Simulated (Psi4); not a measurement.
**C3H6S (propylene sulfide) at wB97X/6-31G(d) (spherical functions)**

What is the vertical ionisation energy of C3H6S (propylene sulfide) at wB97X/6-31G* (spherical functions)? 

The calculation is run with Psi4 1.11.

**What was measured.**

NIST CCCBDB quotes, for the gas: dipole moment 1.95 D.

The results are compared with them further down.

## (1) The structure to begin with

C3H6S: 10 atoms, total charge 0, spin state singlet. SMILES: `CC1CS1`. The shape is that of a PBE0-D4/def2-TZVP optimisation.

Bond lengths: C1–C2 1.500 Å, C2–C3 1.478 Å, C2–S4 1.812 Å, C3–S4 1.804 Å, C1–H5 1.092 Å, C1–H6 1.092 Å, C1–H7 1.095 Å, C2–H8 1.087 Å, C3–H9 1.085 Å, C3–H10 1.084 Å. Some angles: C1–C2–C3 120.3°, C1–C2–S4 118.6°, C3–C2–S4 65.6°, C2–C3–S4 66.2°, C2–S4–C3 48.2°, C1–C2–H8 115.2°, C3–C2–H8 115.5°, S4–C2–H8 112.5°, C2–C1–H5 111.2°, C2–C1–H6 110.6°.

## (2) A single-point energy at wB97X/6-31G(d) (spherical functions)

The input, input.inp:

```
memory 2200 MB

molecule molecule1 {
  0 1
  C
  C 1 r2
  C 2 r3 1 a3
  S 3 r4 2 a4 1 d4
  H 1 r5 2 a5 3 d5
  H 1 r6 5 a6 2 d6
  H 1 r7 5 a7 6 d7
  H 2 r8 3 a8 4 d8
  H 3 r9 2 a9 8 d9
  H 3 r10 9 a10 2 d10

  r2 = 1.499546
  r3 = 1.47785
  a3 = 120.31696
  r4 = 1.804201
  a4 = 66.15199
  d4 = 110.0621
  r5 = 1.091535
  a5 = 111.18224
  d5 = -155.52241
  r6 = 1.091598
  a6 = 108.14644
  d6 = -121.58094
  r7 = 1.094948
  a7 = 108.00361
  d7 = -117.39216
  r8 = 1.086585
  a8 = 115.47438
  d8 = -104.44193
  r9 = 1.085265
  a9 = 117.39978
  d9 = 148.38839
  r10 = 1.084353
  a10 = 114.94147
  d10 = 146.99818
  symmetry c1
  no_reorient
  no_com
}

set globals {
  puream true
  e_convergence 1e-09
  d_convergence 1e-08
  scf_type pk
  dft_radial_points 99
  dft_spherical_points 590
}

e, wfn = energy("wb97x/6-31G*", return_wfn=True)
oeprop(wfn, "LOWDIN_CHARGES", "MULLIKEN_CHARGES", "WIBERG_LOWDIN_INDICES", title="WB97X")
print_variables()
```

Run with:

```
$ psi4 -n 1 input.inp input.out
```

input.out:

```text
[...]
  Running in c1 symmetry.
[...]
  Nuclear repulsion =  161.000944724794380
[...]
  Multiplicity = 1
[...]
  Nalpha       = 20
  Nbeta        = 20
[...]
    Number of basis functions: 72
[...]
   @RKS iter   1:  -515.95920926462020   -3.14105e-01   5.38320e-03 ADIIS/DIIS
[...]
   @RKS iter  12:  -516.04679870568668   -9.09495e-12   8.64966e-09 DIIS
[...]
    Orbital Energies [Eh]
    ---------------------
    Doubly Occupied:
       1A    -88.823737     2A    -10.311241     3A    -10.300938
       4A    -10.263697     5A     -8.013519     6A     -5.976668
       7A     -5.973203     8A     -5.964672     9A     -1.008482
      10A     -0.855821    11A     -0.740360    12A     -0.703155
      13A     -0.605293    14A     -0.554081    15A     -0.530798
      16A     -0.500696    17A     -0.475437    18A     -0.411685
      19A     -0.396859    20A     -0.321602
[...]
  @RKS Final Energy:  -516.04679870568668
   => Energetics <=
    Nuclear Repulsion Energy =            161.0009447247943797
    One-Electron Energy =               -1027.0040160463440770
    Two-Electron Energy =                 382.1364867579899283
    DFT Exchange-Correlation Energy =     -32.1802141421269496
    Empirical Dispersion Energy =           0.0000000000000000
    VV10 Nonlocal Energy =                  0.0000000000000000
    Total Energy =                       -516.0467987056866832
[...]
 Multipole Moments:
 ------------------------------------------------------------------------------------
     Multipole            Electronic (a.u.)      Nuclear  (a.u.)        Total (a.u.)
 ------------------------------------------------------------------------------------
 L = 1.  Multiply by 2.5417464519 to convert [e a0] to [Debye]
 Dipole X            :          3.8685625           -4.6819861           -0.8134236
 Dipole Y            :          0.2054749           -0.3068471           -0.1013721
 Dipole Z            :          3.9557164           -4.2951871           -0.3394707
 Magnitude           :                                                    0.8872286
[...]
  Mulliken Charges: (a.u.)
   Center  Symbol    Alpha    Beta     Spin     Total
       1     C     3.23720  3.23720  0.00000 -0.47439
       2     C     3.11309  3.11309  0.00000 -0.22617
       3     C     3.20888  3.20888  0.00000 -0.41777
       4     S     8.00686  8.00686  0.00000 -0.01372
       5     H     0.41044  0.41044  0.00000  0.17913
       6     H     0.41151  0.41151  0.00000  0.17698
       7     H     0.41549  0.41549  0.00000  0.16902
       8     H     0.39960  0.39960  0.00000  0.20080
       9     H     0.39969  0.39969  0.00000  0.20063
      10     H     0.39725  0.39725  0.00000  0.20549
[...]
```

It took 24 s on 1 thread of Intel Xeon Platinum 8259CL at 2.50GHz (Skylake/Cascade Lake), shared host; peak memory 1.3 GiB.

## (3) The doublet cation: energy and forces at U-wB97X/6-31G(d) (spherical functions)

The input, calc.inp:

```
memory 2200 MB

molecule m {
  1 2
  C     -1.45860401     1.84337114     0.29704605
  C      0.16007870    -0.07636383    -1.01616243
  C      1.71556896    -1.85998184     0.46657338
  S     -0.91749983    -3.32448179    -1.12920585
  H     -3.03435214     2.43168068    -0.89695851
  H     -2.23182324     1.06633466     2.04449469
  H     -0.34292860     3.52401797     0.75757231
  H      0.97902931     0.54221912    -2.79462148
  H      1.56042245    -1.77452842     2.50976416
  H      3.57010839    -2.37228659    -0.23852123
  units au
  symmetry c1
}

set basis 6-31G*
set reference uks
set puream true
set e_convergence 1e-09
set d_convergence 1e-08
set scf_type pk
set dft_radial_points 99
set dft_spherical_points 590
set maxiter 100

energy_value = gradient('wb97x')
```

Run with:

```
$ psi4 calc.inp calc.out -n 1
```

calc.out (excerpt; [...] marks lines left out):

```text
[...]
  Running in c1 symmetry.
[...]
  Nuclear repulsion =  161.000948948537257
[...]
  Multiplicity = 2
[...]
  Nalpha       = 20
  Nbeta        = 19
[...]
    Number of basis functions: 72
[...]
   @UKS iter   1:  -515.63134307126813    1.37613e-02   5.47790e-03 DIIS/ADIIS
[...]
   @UKS iter  17:  -515.72369682045633   -1.25056e-12   6.06150e-09 DIIS
[...]
   @S^2 Observed:                7.546953399E-01
[...]
  @UKS Final Energy:  -515.72369682045633
   => Energetics <=
    Nuclear Repulsion Energy =            161.0009489485372569
    One-Electron Energy =               -1016.6301331446693439
    Two-Electron Energy =                 371.9368130101111660
    DFT Exchange-Correlation Energy =     -32.0313256344354471
    Empirical Dispersion Energy =           0.0000000000000000
    VV10 Nonlocal Energy =                  0.0000000000000000
    Total Energy =                       -515.7236968204563254
[...]
 Multipole Moments:
 ------------------------------------------------------------------------------------
     Multipole            Electronic (a.u.)      Nuclear  (a.u.)        Total (a.u.)
 ------------------------------------------------------------------------------------
 L = 1.  Multiply by 2.5417464519 to convert [e a0] to [Debye]
 Dipole X            :         -0.7571418            1.1980457            0.4409039
 Dipole Y            :         -5.8357833            5.8491614            0.0133781
 Dipole Z            :         -2.1645888            2.1944892            0.0299004
 Magnitude           :                                                    0.4421190
[...]
  -Total Gradient:
     Atom            X                  Y                   Z
    ------   -----------------  -----------------  -----------------
       1        0.013299399821     0.000046398977    -0.001950612762
       2       -0.014892967246    -0.009259405026    -0.004438134067
       3        0.000440534562    -0.010705942181     0.003087533961
       4        0.001334753903     0.005927341946     0.000013018390
       5        0.000389417701    -0.000999741982     0.000887948354
       6        0.000909326537    -0.001789465747    -0.003082611379
       7       -0.003067803598     0.002446484381     0.001171617844
       8        0.001603007524     0.002973976935     0.006506838381
       9        0.002241847886     0.005189619195    -0.004477643503
      10       -0.002251523132     0.006126594358     0.002258398922
[...]
```

Run time: 58 s. Hardware: 1 thread of Intel Xeon Platinum 8259CL at 2.50GHz (Skylake/Cascade Lake), shared host; peak memory 1.3 GiB.

## (4) Results

At wB97X/6-31G* (spherical functions):

| quantity | value |
| --- | --- |
| singlet C3H6S: total energy | -516.04680 Eh |
| singlet C3H6S: dipole moment | 2.26 D |
| singlet C3H6S: HOMO energy | -8.75 eV |
| singlet C3H6S: LUMO energy | 2.86 eV |
| singlet C3H6S: HOMO–LUMO gap | 11.62 eV |
| doublet cation: total energy | -515.72370 Eh |
| doublet cation: HOMO energy (highest over α and β) | -17.31 eV |
| doublet cation: LUMO energy (lowest over α and β) | -8.81 eV |
| doublet cation: ⟨S²⟩ | 0.755 |
| doublet cation: largest force on an atom | 0.930 eV/Å |
| vertical ionisation energy (to the doublet cation) | 8.792 eV |

In words: Removing an electron at fixed nuclei costs 8.79 eV (848 kJ/mol). The negative HOMO energy of the first species, 8.75 eV, lies 0.04 eV below that difference. Mulliken charges (singlet C3H6S) run from -0.47 on C1 to +0.21 on H10. At wB97X/6-31G*: The measured dipole moment is 1.95 D (NIST CCCBDB); the computed value is 0.31 D (16 %) too high.
